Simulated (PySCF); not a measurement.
Molecule: SMILES F[SiH3], FH$_{3}$Si.

Atom-mapped SMILES (the numbers label the heavy atoms): `[F:1][SiH3:2]` (H(Xn): hydrogen on atom n).

Spin–spin couplings on one PBE0-D3(BJ)/def2-SVP geometry, PySCF, gas phase, non-relativistic, equivalent pairs averaged; isotopes 29Si, 1H, 19F; basis pcJ-1.

Reference values (Hz): 1J(Si2,H(Si2)) = -233.6 (measured; Rusakov and Rusakova, Molecules 2022, 27, 6145); 1J(Si2,F1) = 278.7 (measured; Rusakov and Rusakova, Molecules 2022, 27, 6145).

**Question.** How do the couplings (Hz) change with the functional? Times are CPU seconds on shared hosts with different chips, so compare them loosely.

**Answer.** 
```tsv
functional	functions	1J(Si2,H(Si2))	1J(Si2,F1)	mean abs. error	core-s
HF	88	-283.4	200.7	63.9	2
LDA	88	-199.2	453.7	104.7	3.2
PBE	88	-220.0	451.5	93.2	5.2
KT2	88	-248.7	433.3	84.9	5.6
B3LYP	88	-246.6	406.3	70.3	2.9
PBE0	88	-229.1	387.6	56.7	5.2
B97-2	88	-241.2	371.9	50.4	5
BHandHLYP	88	-260.4	331.5	39.8	5.5
CAM-B3LYP	88	-243.1	380.2	55.5	6.5
```

Errors compare magnitudes, without vibrational corrections, and the largest couplings weigh most in the mean. Closest: BHandHLYP; furthest: LDA.
